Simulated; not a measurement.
AlN (zinc blende, space group No. 216) is relaxed with DFT-PBE with PAW potentials. What lattice parameters of the conventional cell result?

a = 4.403 Å.

Is it a metal or does it have a gap at this level?

A gap of 3.31 eV, indirect.

Measured, for comparison: gap (eV) 5.34 [temperature not stated; as given in Daiki Deguchi, Kazunori Sato, Hiori Kino et al., Japanese Journal of Applied Physics (2016), arXiv:1512.06930] against 3.31. The calculation is for a static lattice.

Space group F-43m (zinc blende). Symmetry was held in the PBE relaxation.

Potentials: the later of the program's two PAW sets.
